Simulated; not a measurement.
With plane-wave PAW r²SCAN+D4, Rh in the fcc (Cu type) structure (Fm-3m) relaxes to a = 3.788 Å. Rh has 12 nearest neighbours from 2.68 Å (cuboctahedral).

Electronic character: metallic (no gap).

The bulk modulus is 2920 kbar. The relaxed-ion elastic constants in GPa are C11 = 459, C12 = 208, C44 = 203. The elastic constants imply a Debye temperature near 506 K.

Measured, for comparison: a (Å) 3.794 [static lattice; 0 K; as given in Daniel Mejia-Rodriguez, S. B. Trickey, Physical review. B. (2018), arXiv:1807.09216] against 3.788; B₀ (GPa) 271 [static lattice; 0 K; as given in H. Levämäki, M. P. J. Punkkinen, K. Kokko et al., Physical Review B (2014), arXiv:1402.3671] against 292; C11 (GPa) 413 [temperature not stated; as given in Michael J. Mehl, Dimitrios A. Papaconstantopoulos, Physical review. B, Condensed matter (1996), arXiv:mtrl-th/9602003] against 459. The calculation is for a static lattice.

The cell was relaxed with r²SCAN+D4 under the symmetry of its start. The run is not spin-polarised. The pairwise dispersion correction was not fitted to metals. As this level gives no gap, shear constants depend on the k-mesh and smearing (Fermi–Dirac, 0.1 eV here). On the denser mesh and wider smearing of the elastic run this cell carries a stress of 0.4 GPa. Spin–orbit coupling is left out wherever it is not named.

Potentials: the later of the program's two PAW sets.
